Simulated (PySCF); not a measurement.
## Computed and published core binding energies of `ClC(Cl)Cl`

What was measured (core binding energies): C 1s of C2 295.14 eV [1]; C 1s of C2 295.16 eV [2]. Sources and the comparison follow the method.

Compound: CHCl3.
Z-matrix (Å and degrees, PBE0-D3(BJ)/def2-SVP geometry), rows numbered from 1:
```
Cl
C   1  1.7663
Cl  2  1.7652  1  111.26
Cl  2  1.7660  1  111.25  3   124.65
H   2  1.0948  1  107.61  3  -117.71
```

The calculation used delta-SCF UKS SCAN, pcX-2 on the ionised atom, pcseg-1 elsewhere, spin-free X2C in PySCF. Vertical ΔSCF values, vacuum level as zero.

| atom | environment | level | this calculation (eV) | reference (eV) | difference (eV) | source |
| --- | --- | --- | --- | --- | --- | --- |
| C2 | CCl3 carbon | C 1s | 295.60 | 295.14 | +0.46 | [1] |
| C2 | CCl3 carbon | C 1s | 295.60 | 295.16 | +0.44 | [2] |

[1] measured, gas; Wang, Chong, Molecules 2025, 30, 2887 (The role of exchange energy in modeling core-electron binding energies of strongly polar bonds) Note: vertical.
[2] measured, gas; Thomas, Saethre, Boerve, Bozek, Huttula, Kukk, J. Phys. Chem. A 2004, 108, 4983 (carbon 1s photoelectron spectroscopy of halomethanes) Note: vertical.

Question: How well does this level of theory reproduce the measurements here?

Answer: Over the 2 different measured values (1 distinct line) the mean signed difference is +0.45 eV, the mean unsigned one 0.45 eV and the largest 0.46 eV. The calculation is vertical and has no vibrational structure, and measured positions depend on the energy calibration.

Question: What does the calculation give for the levels without a reference value here?

Answer: Cl1/Cl3/Cl4 Cl 1s 2829.52 eV; Cl1/Cl3/Cl4 Cl 2p3/2 206.94 eV.

The first atom of each set that the bonding makes equivalent was ionised and stands for the set. For 2p shells one spin-free hole was relaxed; a mean-field spin–orbit operator and the ground-state splitting of the three 2p orbitals were then diagonalised within the shell. The shell's mean is (2 × 2p3/2 + 2p1/2)/3, and the degeneracies 2j + 1 give areas of 2:1. 2p1/2 minus 2p3/2 (ligand field included): Cl 1.65 eV. Geometry: PBE0-D3(BJ)/def2-SVP; no solvent, vibrations or thermal averaging.

The PySCF run behind this (5 atoms in its input) took 7.7 s of wall time on one thread (processor not recorded).
